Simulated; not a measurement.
## Li₂O, first-principles data

Li2O:
```
Li2O
1.0
    0.00000     2.31301     2.31301
    2.31301     0.00000     2.31301
    2.31301     2.31301     0.00000
O Li
1 2
Direct
  0.00000   0.00000   0.00000
  0.25000   0.25000   0.25000
  0.75000   0.75000   0.75000
```

Space group Fm-3m (No. 225), anti-fluorite; conventional cell a = b = c = 4.6260 Å, α = β = γ = 90.00°.

Method: PBE (plane waves, PAW). Geometry: relaxed at this level of theory. Other levels are named where they apply.

Cell and energy:

Volume per atom: 8.25 Å³
Density: 2.00 g/cm³
Formation energy from the elements (no fitted shifts): -1.83 eV/atom

Electronic structure:

- Band gap = 4.98 eV (indirect)
- Valence-band maximum = at Γ
- Conduction-band minimum = at X (3 equivalent valleys)
- Smallest direct gap on the standard path = 5.24 eV
- Electron effective mass = 0.44, 0.44, 0.85 mₑ (principal values)
- Hole effective mass, band 1 of 3 at the edge = 1.8 along [100], 14 along [110], 4.3 along [111] (mₑ)
- Hole effective mass, band 2 of 3 at the edge = 1.8 along [100], 1.8 along [110], 4.3 along [111] (mₑ)
- Hole effective mass, band 3 of 3 at the edge = 0.92 along [100], 0.63 along [110], 0.58 along [111] (mₑ)
- HSE06 gap on the PBE cell = 6.57 eV

Mechanics:

Bulk modulus (Birch–Murnaghan fit): 79.4 GPa
Pressure derivative B′: 3.8

Charges:

- Bader charges: O -1.71, Li +0.86 e

Measured values beside these (the calculation is for a static lattice, so differences also hold thermal and zero-point effects unless the basis says static lattice):

| quantity | measured | PBE | basis and source |
|---|---|---|---|
| gap (eV) | 8.00 | 4.98; HSE06 6.57 | temperature not stated; as given in arXiv:1807.05623 |
| a (Å) | 4.573 | 4.626 | 0 K or low temperature; a(T) extrapolated to 0 K; zero-point expansion not removed; as given in Alok Shukla, Michael Dolg, Peter Fulde et al., The Journal of Chemical Physics (1998), arXiv:cond-mat/9803380 |
| B₀ (GPa) | 89.0 | 79.4 | 0 K or low temperature; extrapolated to 0 K; zero-point effect not removed; as given in Alok Shukla, Michael Dolg, Peter Fulde et al., The Journal of Chemical Physics (1998), arXiv:cond-mat/9803380 |

The cell was relaxed with PBE under the symmetry of its start. The references are the lowest solids computed at this level, not always the standard phases (solids in place of the gases).

Potentials: the later of the program's two PAW sets.
